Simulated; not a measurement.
**AlH4+ (triplet): PBE, r2SCAN, PBE0, B3LYP, wB97M-V, B2PLYP over vertical spin and charge gaps, aug-cc-pVDZ**

How well do these functionals follow the top wave-function level for AlH4+ (triplet) over vertical spin and charge gaps?

Computed with an electronic-structure code, Gaussian basis. Level: aug-cc-pVDZ, all electrons in the functionals, frozen cores in the correlation of double hybrids and RPA.

To be run: PBE, r2SCAN, PBE0, B3LYP, wB97M-V, B2PLYP, at charge 1, triplet; charge 0, doublet; charge 0, quartet; charge 1, singlet; charge 1, quintet.

9 further runs of the same task are left out: 2 for a known fault of the program, 1 that didn't finish, 6 set aside as unsound or not needed.

## 1. The geometry

The geometry is a PBE0/def2-TZVP stationary point (not a proven minimum).

5 atoms, charge 1, spin multiplicity 3.

Atoms are counted from 1 here; the program's logs count them from 0.

Bond lengths: Al1–H2 1.663 Å, Al1–H3 1.663 Å, Al1–H4 1.663 Å, Al1–H5 1.663 Å. Angles: H2–Al1–H3 135.7°, H2–Al1–H4 64.5°, H2–Al1–H5 135.7°, H3–Al1–H4 135.7°, H3–Al1–H5 64.5°, H4–Al1–H5 135.7°.

Coordinates:

| atom | x (Å) | y (Å) | z (Å) |
| --- | --- | --- | --- |
| Al1 | 0.0000 | 0.0000 | 0.0000 |
| H2 | 0.6212 | 1.4104 | 0.6259 |
| H3 | -0.6250 | -1.4074 | 0.6289 |
| H4 | -0.6299 | 1.4035 | -0.6327 |
| H5 | 0.6337 | -1.4065 | -0.6222 |

No dispersion term is added; wB97M-V holds VV10 nonlocal correlation. B3LYP takes the VWN-RPA correlation.

The geometry shown and the zero of energy belong to the point charge 1, triplet. The yardstick, FCI, and other wave-function levels (R restricted, U unrestricted, valence and pair active spaces) come from earlier runs.

## 2. PBE, charge 1, triplet

The input, in.yaml:

```yaml
crystal:
  periodic: [false, false, false]
  atoms:
    - {symbol: Al, position_ang: [0.000000, 0.000000, 0.000000]}
    - {symbol: H, position_ang: [0.621180, 1.410429, 0.625916]}
    - {symbol: H, position_ang: [-0.624953, -1.407416, 0.628935]}
    - {symbol: H, position_ang: [-0.629895, 1.403521, -0.632699]}
    - {symbol: H, position_ang: [0.633669, -1.406534, -0.622152]}
basis:
  gaussian: {orbitals: aug-cc-pVDZ}
total_charge: 1
magnetization: {spin_polarized: true, initial_magnetization: 2}
hamiltonian: {xc: {name: PBE}}
output: {orbitals: {seedname: orbitals}}
```

On the command line:

```console
$ dft run in.yaml --threads 1 --pin off --events-out ev --progress --plain --max-ram 4160MiB --backend cpu
```

The program printed:

```text
Functional definition: PBE
  name "PBE"
  cite "Perdew, Burke & Ernzerhof, Phys. Rev. Lett. 77, 3865 (1996) doi:10.1103/PhysRevLett.77.3865"
  parent pbe
  parameter kappa = 0.804
  parameter beta = 0.06672455060314922
  exchange = pbe_x(kappa = kappa, mu = beta*pi^2/3)
  correlation = pbe_c(beta = beta)
596 factors; their error is unknown
mean field evaluation 1: about -6643.9036 eV, gradient 8.0e0 eV
mean field evaluation 2: about -6644.4865 eV, gradient 2.3e0 eV
mean field evaluation 4: about -6644.5452 eV, gradient 1.2e-1 eV
mean field evaluation 8: about -6644.5236 eV, gradient 2.4e-3 eV
mean field -6644.52358114 eV, -244.1817377870 hartree, gradient 2.4e-5 eV, S^2 2.006745; 0 other end points of the search recorded, 0 dependent functions left out
reference -6644.52361538 eV, -244.1817390453 hartree; 9, 7 occupied and 54, 56 virtual orbitals, 596 factors
Total energy: -6644.52361538 eV, -244.1817390453 hartree
```

Run time: 1 s. Hardware: 1 thread of AMD EPYC 7R13, shared host.

From the report: ⟨S²⟩ of the determinant 2.007 (pure triplet: 2.00).

## 3. PBE, charge 0, doublet

Changes to in.yaml since step 2:

```diff
@@ -10,4 +10,3 @@
   gaussian: {orbitals: aug-cc-pVDZ}
-total_charge: 1
-magnetization: {spin_polarized: true, initial_magnetization: 2}
+magnetization: {spin_polarized: true, initial_magnetization: 1}
 hamiltonian: {xc: {name: PBE}}
```

Launched as before.

The program printed, shortened:

```text
Functional definition: PBE
  name "PBE"
  cite "Perdew, Burke & Ernzerhof, Phys. Rev. Lett. 77, 3865 (1996) doi:10.1103/PhysRevLett.77.3865"
  parent pbe
[...]
596 factors; their error is unknown
[...]
mean field -6653.33436221 eV, -244.5055280192 hartree, gradient 8.0e-6 eV, S^2 0.757160; 5 other end points of the search recorded, 0 dependent functions left out
reference -6653.33441758 eV, -244.5055300542 hartree; 9, 8 occupied and 54, 55 virtual orbitals, 596 factors
Total energy: -6653.33441758 eV, -244.5055300542 hartree
```

Wall time 2.9 s (1 thread of AMD EPYC 7R13, shared host); peak memory 0.25 GiB.

From the report: ⟨S²⟩ of the determinant 0.757 (pure doublet: 0.75).

From charge 1, triplet: -8810.8 meV.

## 4. PBE, charge 0, quartet

Changes to in.yaml since step 3:

```diff
@@ -10,3 +10,3 @@
   gaussian: {orbitals: aug-cc-pVDZ}
-magnetization: {spin_polarized: true, initial_magnetization: 1}
+magnetization: {spin_polarized: true, initial_magnetization: 3}
 hamiltonian: {xc: {name: PBE}}
```

Launched as before.

The program printed, shortened:

```text
Functional definition: PBE
  name "PBE"
  cite "Perdew, Burke & Ernzerhof, Phys. Rev. Lett. 77, 3865 (1996) doi:10.1103/PhysRevLett.77.3865"
  parent pbe
[...]
596 factors; their error is unknown
[...]
mean field -6649.57697318 eV, -244.3674465191 hartree, gradient 6.1e-6 eV, S^2 3.756575; 5 other end points of the search recorded, 0 dependent functions left out
reference -6649.57705587 eV, -244.3674495579 hartree; 10, 7 occupied and 53, 56 virtual orbitals, 596 factors
Total energy: -6649.57705587 eV, -244.3674495579 hartree
```

Run time: 4.2 s. Hardware: 1 thread of AMD EPYC 7R13, shared host; peak memory 0.25 GiB.

From the report: ⟨S²⟩ of the determinant 3.757 (pure quartet: 3.75).

From charge 1, triplet: -5053.4 meV.

## 5. PBE, charge 1, singlet

Changes to in.yaml since step 4:

```diff
@@ -10,3 +10,4 @@
   gaussian: {orbitals: aug-cc-pVDZ}
-magnetization: {spin_polarized: true, initial_magnetization: 3}
+total_charge: 1
+magnetization: {spin_polarized: true, initial_magnetization: 0}
 hamiltonian: {xc: {name: PBE}}
```

Same command.

The program printed, shortened:

```text
Functional definition: PBE
  name "PBE"
  cite "Perdew, Burke & Ernzerhof, Phys. Rev. Lett. 77, 3865 (1996) doi:10.1103/PhysRevLett.77.3865"
  parent pbe
[...]
596 factors; their error is unknown
[...]
mean field -6644.51920913 eV, -244.1815771185 hartree, gradient 1.6e-5 eV, S^2 1.014289; 7 other end points of the search recorded, 0 dependent functions left out
reference -6644.51924199 eV, -244.1815783263 hartree; 8, 8 occupied and 55, 55 virtual orbitals, 596 factors
Total energy: -6644.51924199 eV, -244.1815783263 hartree
```

It took 4.7 s on 1 thread of AMD EPYC 7R13, shared host; peak memory 0.25 GiB.

From the report: ⟨S²⟩ of the determinant 1.014 (pure singlet: 0.00). The determinant is far from a pure spin state, so its energy mixes those of several spin states (harmless only where they are near-degenerate, as at dissociation).

From charge 1, triplet: +4.4 meV.

## 6. PBE, charge 1, quintet

Changes to in.yaml since step 5:

```diff
@@ -11,3 +11,3 @@
 total_charge: 1
-magnetization: {spin_polarized: true, initial_magnetization: 0}
+magnetization: {spin_polarized: true, initial_magnetization: 4}
 hamiltonian: {xc: {name: PBE}}
```

Launched as before.

The program printed, shortened:

```text
Functional definition: PBE
  name "PBE"
  cite "Perdew, Burke & Ernzerhof, Phys. Rev. Lett. 77, 3865 (1996) doi:10.1103/PhysRevLett.77.3865"
  parent pbe
[...]
596 factors; their error is unknown
[...]
mean field -6637.62310310 eV, -243.9281498965 hartree, gradient 3.7e-6 eV, S^2 6.003367; 5 other end points of the search recorded, 0 dependent functions left out
reference -6637.62317320 eV, -243.9281524725 hartree; 10, 6 occupied and 53, 57 virtual orbitals, 596 factors
Total energy: -6637.62317320 eV, -243.9281524725 hartree
```

Wall time 3 s (1 thread of AMD EPYC 7R13, shared host); peak memory 0.25 GiB.

From the report: ⟨S²⟩ of the determinant 6.003 (pure quintet: 6.00).

From charge 1, triplet: +6900.4 meV.

## 7. r2SCAN, charge 1, triplet

Changes to in.yaml since step 6:

```diff
@@ -11,4 +11,3 @@
 total_charge: 1
-magnetization: {spin_polarized: true, initial_magnetization: 4}
-hamiltonian: {xc: {name: PBE}}
-output: {orbitals: {seedname: orbitals}}
+magnetization: {spin_polarized: true, initial_magnetization: 2}
+hamiltonian: {xc: {name: r2SCAN}}
```

The command is unchanged.

The program printed, shortened:

```text
Functional definition: r2SCAN
  name "r2SCAN"
  cite "Furness, Kaplan, Ning, Perdew & Sun, J. Phys. Chem. Lett. 11, 8208 (2020) doi:10.1021/acs.jpclett.0c02405"
  cite "Furness, Kaplan, Ning, Perdew & Sun, J. Phys. Chem. Lett. 11, 9248 (2020) doi:10.1021/acs.jpclett.0c03077"
  parent r2scan
[...]
596 factors; their error is unknown
[...]
mean field -6647.77856499 eV, -244.3013562374 hartree, gradient 9.6e-6 eV, S^2 2.016158; 0 other end points of the search recorded, 0 dependent functions left out
reference -6647.77857531 eV, -244.3013566166 hartree; 9, 7 occupied and 54, 56 virtual orbitals, 596 factors
Total energy: -6647.77857531 eV, -244.3013566166 hartree
```

Run time: 2.1 s. Hardware: 1 thread of AMD EPYC 7R13, shared host.

From the report: ⟨S²⟩ of the determinant 2.016 (pure triplet: 2.00).

## 8. r2SCAN, charge 0, doublet

Changes to in.yaml since step 7:

```diff
@@ -10,4 +10,3 @@
   gaussian: {orbitals: aug-cc-pVDZ}
-total_charge: 1
-magnetization: {spin_polarized: true, initial_magnetization: 2}
+magnetization: {spin_polarized: true, initial_magnetization: 1}
 hamiltonian: {xc: {name: r2SCAN}}
```

Launched as before.

The program printed, shortened:

```text
Functional definition: r2SCAN
  name "r2SCAN"
  cite "Furness, Kaplan, Ning, Perdew & Sun, J. Phys. Chem. Lett. 11, 8208 (2020) doi:10.1021/acs.jpclett.0c02405"
  cite "Furness, Kaplan, Ning, Perdew & Sun, J. Phys. Chem. Lett. 11, 9248 (2020) doi:10.1021/acs.jpclett.0c03077"
  parent r2scan
[...]
596 factors; their error is unknown
[...]
mean field -6656.47994488 eV, -244.6211260503 hartree, gradient 2.5e-5 eV, S^2 0.774386; 5 other end points of the search recorded, 0 dependent functions left out
reference -6656.47996300 eV, -244.6211267160 hartree; 9, 8 occupied and 54, 55 virtual orbitals, 596 factors
Total energy: -6656.47996300 eV, -244.6211267160 hartree
```

Run time: 6 s. Hardware: 1 thread of AMD EPYC 7R13, shared host; peak memory 0.25 GiB.

From the report: ⟨S²⟩ of the determinant 0.774 (pure doublet: 0.75).

From charge 1, triplet: -8701.4 meV.

## 9. r2SCAN, charge 0, quartet

Changes to in.yaml since step 8:

```diff
@@ -10,3 +10,4 @@
   gaussian: {orbitals: aug-cc-pVDZ}
-magnetization: {spin_polarized: true, initial_magnetization: 1}
+magnetization: {spin_polarized: true, initial_magnetization: 3}
 hamiltonian: {xc: {name: r2SCAN}}
+output: {forces: true}
```

Launched as before.

The program printed:

```text
Functional definition: r2SCAN
  name "r2SCAN"
  cite "Furness, Kaplan, Ning, Perdew & Sun, J. Phys. Chem. Lett. 11, 8208 (2020) doi:10.1021/acs.jpclett.0c02405"
  cite "Furness, Kaplan, Ning, Perdew & Sun, J. Phys. Chem. Lett. 11, 9248 (2020) doi:10.1021/acs.jpclett.0c03077"
  parent r2scan
  parameter k0 = 0.174
  parameter k1 = 0.065
  parameter a1 = 4.9479
  exchange = r2scan_x(k0 = k0, k1 = k1, a1 = a1)
  correlation = r2scan_c
596 factors; their error is unknown
mean field evaluation 1: about -6652.2611 eV, gradient 7.0e0 eV
mean field evaluation 2: about -6652.7543 eV, gradient 1.9e0 eV
mean field evaluation 4: about -6652.7935 eV, gradient 5.7e-2 eV
mean field evaluation 8: about -6652.7692 eV, gradient 5.7e-4 eV
mean field evaluation 16: about -6652.7692 eV, gradient 1.7e-5 eV
mean field evaluation 32: about -6652.7130 eV, gradient 1.3e0 eV
mean field -6652.76917169 eV, -244.4847576505 hartree, gradient 1.5e-6 eV, S^2 3.766763; 5 other end points of the search recorded, 0 dependent functions left out
the calculation of the forces begins
reference -6652.76920767 eV, -244.4847589728 hartree; 10, 7 occupied and 53, 56 virtual orbitals, 596 factors
Total energy: -6652.76920767 eV, -244.4847589728 hartree
Atom 0 at     0.000000     0.000000     0.000000 Å, force     0.000000    -0.000001     0.000000 eV/Å
Atom 1 at     0.621180     1.410429     0.625916 Å, force    -0.210832     1.727755    -0.210884 eV/Å
Atom 2 at    -0.624953    -1.407416     0.628935 Å, force     0.212072    -1.728744    -0.201312 eV/Å
Atom 3 at    -0.629895     1.403521    -0.632699 Å, force     0.200123     1.730024     0.202549 eV/Å
Atom 4 at     0.633669    -1.406534    -0.622152 Å, force    -0.201363    -1.729034     0.209647 eV/Å
Dipole moment:     0.000000    -0.000000     0.000000 e Å
```

Run time: 6.5 s. Hardware: 1 thread of AMD EPYC 7R13, shared host; peak memory 0.25 GiB.

From the report: ⟨S²⟩ of the determinant 3.767 (pure quartet: 3.75).

From charge 1, triplet: -4990.6 meV.

## 10. r2SCAN, charge 1, singlet

Changes to in.yaml since step 9:

```diff
@@ -10,3 +10,4 @@
   gaussian: {orbitals: aug-cc-pVDZ}
-magnetization: {spin_polarized: true, initial_magnetization: 3}
+total_charge: 1
+magnetization: {spin_polarized: true, initial_magnetization: 0}
 hamiltonian: {xc: {name: r2SCAN}}
```

The command is unchanged.

The program printed:

```text
Functional definition: r2SCAN
  name "r2SCAN"
  cite "Furness, Kaplan, Ning, Perdew & Sun, J. Phys. Chem. Lett. 11, 8208 (2020) doi:10.1021/acs.jpclett.0c02405"
  cite "Furness, Kaplan, Ning, Perdew & Sun, J. Phys. Chem. Lett. 11, 9248 (2020) doi:10.1021/acs.jpclett.0c03077"
  parent r2scan
  parameter k0 = 0.174
  parameter k1 = 0.065
  parameter a1 = 4.9479
  exchange = r2scan_x(k0 = k0, k1 = k1, a1 = a1)
  correlation = r2scan_c
596 factors; their error is unknown
mean field evaluation 1: about -6641.3483 eV, gradient 1.5e1 eV
mean field evaluation 2: about -6630.2304 eV, gradient 3.3e1 eV
mean field evaluation 4: about -6641.9930 eV, gradient 1.2e1 eV
mean field evaluation 8: about -6641.9936 eV, gradient 1.2e1 eV
mean field evaluation 16: about -6647.7462 eV, gradient 1.6e0 eV
mean field evaluation 32: about -6646.4530 eV, gradient 7.3e0 eV
mean field evaluation 64: about -6647.0843 eV, gradient 6.8e0 eV
mean field -6647.79598777 eV, -244.3019965127 hartree, gradient 8.1e-6 eV, S^2 1.028217; 5 other end points of the search recorded, 0 dependent functions left out
the calculation of the forces begins
reference -6647.79599777 eV, -244.3019968799 hartree; 8, 8 occupied and 55, 55 virtual orbitals, 596 factors
Total energy: -6647.79599777 eV, -244.3019968799 hartree
Atom 0 at     0.000000     0.000000     0.000000 Å, force     0.000000    -0.000001     0.000000 eV/Å
Atom 1 at     0.621180     1.410429     0.625916 Å, force     0.102964     0.094205     0.103650 eV/Å
Atom 2 at    -0.624953    -1.407416     0.628935 Å, force    -0.103586    -0.093707     0.103480 eV/Å
Atom 3 at    -0.629895     1.403521    -0.632699 Å, force    -0.103544     0.093065    -0.104102 eV/Å
Atom 4 at     0.633669    -1.406534    -0.622152 Å, force     0.104166    -0.093562    -0.103029 eV/Å
Dipole moment:    -0.000000     0.000000    -0.000000 e Å
```

Run time: 7 s. Hardware: 1 thread of AMD EPYC 7R13, shared host; peak memory 0.25 GiB.

From the report: ⟨S²⟩ of the determinant 1.028 (pure singlet: 0.00). The determinant is far from a pure spin state, so its energy mixes those of several spin states (harmless only where they are near-degenerate, as at dissociation).

From charge 1, triplet: -17.4 meV.

## 11. r2SCAN, charge 1, quintet

Changes to in.yaml since step 10:

```diff
@@ -11,3 +11,3 @@
 total_charge: 1
-magnetization: {spin_polarized: true, initial_magnetization: 0}
+magnetization: {spin_polarized: true, initial_magnetization: 4}
 hamiltonian: {xc: {name: r2SCAN}}
```

Same command.

The program printed:

```text
Functional definition: r2SCAN
  name "r2SCAN"
  cite "Furness, Kaplan, Ning, Perdew & Sun, J. Phys. Chem. Lett. 11, 8208 (2020) doi:10.1021/acs.jpclett.0c02405"
  cite "Furness, Kaplan, Ning, Perdew & Sun, J. Phys. Chem. Lett. 11, 9248 (2020) doi:10.1021/acs.jpclett.0c03077"
  parent r2scan
  parameter k0 = 0.174
  parameter k1 = 0.065
  parameter a1 = 4.9479
  exchange = r2scan_x(k0 = k0, k1 = k1, a1 = a1)
  correlation = r2scan_c
596 factors; their error is unknown
mean field evaluation 1: about -6640.5740 eV, gradient 5.0e0 eV
mean field evaluation 2: about -6640.8486 eV, gradient 9.6e-1 eV
mean field evaluation 4: about -6640.8586 eV, gradient 5.7e-2 eV
mean field evaluation 8: about -6640.8381 eV, gradient 1.5e-3 eV
mean field evaluation 16: about -6640.0054 eV, gradient 2.5e0 eV
mean field evaluation 32: about -6640.1839 eV, gradient 4.7e-1 eV
mean field -6640.83809545 eV, -244.0462986861 hartree, gradient 2.3e-5 eV, S^2 6.006265; 5 other end points of the search recorded, 0 dependent functions left out
the calculation of the forces begins
reference -6640.83811959 eV, -244.0462995733 hartree; 10, 6 occupied and 53, 57 virtual orbitals, 596 factors
Total energy: -6640.83811959 eV, -244.0462995733 hartree
Atom 0 at     0.000000     0.000000     0.000000 Å, force     0.000000    -0.000002     0.000000 eV/Å
Atom 1 at     0.621180     1.410429     0.625916 Å, force     0.852551     2.407735     0.859384 eV/Å
Atom 2 at    -0.624953    -1.407416     0.628935 Å, force    -0.857737    -2.403591     0.865793 eV/Å
Atom 3 at    -0.629895     1.403521    -0.632699 Å, force    -0.867436     2.398237    -0.870969 eV/Å
Atom 4 at     0.633669    -1.406534    -0.622152 Å, force     0.872622    -2.402378    -0.854208 eV/Å
Dipole moment:    -0.000000     0.000001    -0.000000 e Å
```

Run time: 6 s. Hardware: 1 thread of AMD EPYC 7R13, shared host; peak memory 0.25 GiB.

From the report: ⟨S²⟩ of the determinant 6.006 (pure quintet: 6.00).

From charge 1, triplet: +6940.5 meV.

## 12. PBE0, charge 1, triplet

Changes to in.yaml since step 11:

```diff
@@ -11,4 +11,4 @@
 total_charge: 1
-magnetization: {spin_polarized: true, initial_magnetization: 4}
-hamiltonian: {xc: {name: r2SCAN}}
-output: {forces: true}
+magnetization: {spin_polarized: true, initial_magnetization: 2}
+hamiltonian: {xc: {name: PBE0}}
+output: {orbitals: {seedname: orbitals}}
```

Launched as before.

The program printed, shortened:

```text
Functional definition: PBE0
  name "PBE0"
  cite "Adamo & Barone, J. Chem. Phys. 110, 6158 (1999) doi:10.1063/1.478522"
  cite "Perdew, Burke & Ernzerhof, Phys. Rev. Lett. 77, 3865 (1996) doi:10.1103/PhysRevLett.77.3865"
  parent pbe
[...]
616 factors; their error is unknown
[...]
mean field -6645.21056048 eV, -244.2069838121 hartree, gradient 6.7e-5 eV, S^2 2.012390; 0 other end points of the search recorded, 0 dependent functions left out
reference -6645.21058466 eV, -244.2069847006 hartree; 9, 7 occupied and 54, 56 virtual orbitals, 616 factors
Total energy: -6645.21058466 eV, -244.2069847006 hartree
```

It took 1 s on 1 thread of AMD EPYC 7R13, shared host.

From the report: ⟨S²⟩ of the determinant 2.012 (pure triplet: 2.00).

Orbitals, density, ELF and potential are computed afterwards from the orbital file.

Frontier orbitals at PBE0/aug-cc-pVDZ (alpha spin), with the share of their density that lies nearest to each atom:

| orbital | energy (eV) | lies on |
| --- | --- | --- |
| HOMO-1 | -15.09 | H3, H5 about 43 % each; Al1 13 % |
| HOMO | -15.09 | H2, H4 about 43 % each; Al1 13 % |
| LUMO | -7.01 | Al1 36 %; 4 H atoms about 16 % each |

ELF in a plane through or near 3 of the atoms.

Values, 10 rows by 14 columns:
```
0.00 0.00 0.00 0.00 0.00 0.00 0.00 0.00 0.00 0.00 0.00 0.00 0.00 0.00
0.00 0.00 0.00 0.00 0.00 0.00 0.00 0.01 0.05 0.06 0.01 0.00 0.00 0.00
0.00 0.00 0.00 0.00 0.01 0.01 0.01 0.41 0.94 0.98 0.88 0.20 0.00 0.00
0.00 0.00 0.00 0.02 0.12 0.22 0.12 0.62 1.00 1.00 1.00 0.83 0.03 0.00
0.00 0.00 0.01 0.10 0.45 0.66 0.08 0.32 0.65 0.98 0.92 0.41 0.01 0.00
0.00 0.00 0.02 0.14 0.54 0.69 0.25 0.82 0.26 0.82 0.55 0.10 0.01 0.00
0.00 0.00 0.01 0.05 0.23 0.43 0.15 0.30 0.99 1.00 1.00 0.82 0.04 0.00
0.00 0.00 0.00 0.00 0.02 0.04 0.03 0.60 0.99 1.00 0.99 0.56 0.01 0.00
0.00 0.00 0.00 0.00 0.00 0.00 0.00 0.07 0.37 0.43 0.16 0.01 0.00 0.00
0.00 0.00 0.00 0.00 0.00 0.00 0.00 0.00 0.00 0.00 0.00 0.00 0.00 0.00
```
The map spans 8.0 Å across and 7.0 Å up, centred on the molecule. Atoms in the plane (x, y in Å): Al1 (0.0, 0.0), H3 (1.4, 0.9), H5 (1.4, -0.9).

On the surface of density 0.002 e/bohr³ the electrostatic potential runs from 5.64 to 8.56 V.

The spin density lies nearest to 4 H atoms about 22 % each; Al1 10 %.

## 13. PBE0, charge 0, doublet

Changes to in.yaml since step 12:

```diff
@@ -10,4 +10,3 @@
   gaussian: {orbitals: aug-cc-pVDZ}
-total_charge: 1
-magnetization: {spin_polarized: true, initial_magnetization: 2}
+magnetization: {spin_polarized: true, initial_magnetization: 1}
 hamiltonian: {xc: {name: PBE0}}
```

Launched as before.

The program printed, shortened:

```text
Functional definition: PBE0
  name "PBE0"
  cite "Adamo & Barone, J. Chem. Phys. 110, 6158 (1999) doi:10.1063/1.478522"
  cite "Perdew, Burke & Ernzerhof, Phys. Rev. Lett. 77, 3865 (1996) doi:10.1103/PhysRevLett.77.3865"
  parent pbe
[...]
616 factors; their error is unknown
[...]
mean field -6653.88484704 eV, -244.5257579637 hartree, gradient 1.8e-5 eV, S^2 0.771027; 5 other end points of the search recorded, 0 dependent functions left out
reference -6653.88488543 eV, -244.5257593744 hartree; 9, 8 occupied and 54, 55 virtual orbitals, 616 factors
Total energy: -6653.88488543 eV, -244.5257593744 hartree
```

Run time: 4 s. Hardware: 1 thread of AMD EPYC 7R13, shared host; peak memory 0.25 GiB.

From the report: ⟨S²⟩ of the determinant 0.771 (pure doublet: 0.75).

From charge 1, triplet: -8674.3 meV.

(Part 1 of 3 ends here.)
